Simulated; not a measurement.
We consider antifluorite Mg₂Ge, described by r²SCANh (PAW).

Numerical settings: plane-wave cutoff 520 eV, 8×8×8 k mesh, Fermi–Dirac smearing 0.01 eV, scalar-relativistic PAW data made under PBE.

The cell has the measured lattice: a = b = c = 6.385 Å, α = β = γ = 90.00°.

### Question
Predict the band gap and smallest direct gap on the k points sampled.

### Answer

- band gap: 0.77 eV (on the SCF k mesh) (indirect)
- smallest direct gap on the k points sampled: 1.98 eV

Measured, for comparison: band gap 0.74 eV (temperature not stated, not corrected to a static lattice, indirect, Γ–X; as tabulated in Ryu et al. (2019), arXiv:1905.06140).

Note: cell and atoms aren't relaxed at this level (pressure -0.6 GPa).

Spin–orbit coupling is not included.

Static lattice: no zero-point or thermal effects.

Computing time: around 4 core-minutes (rough).
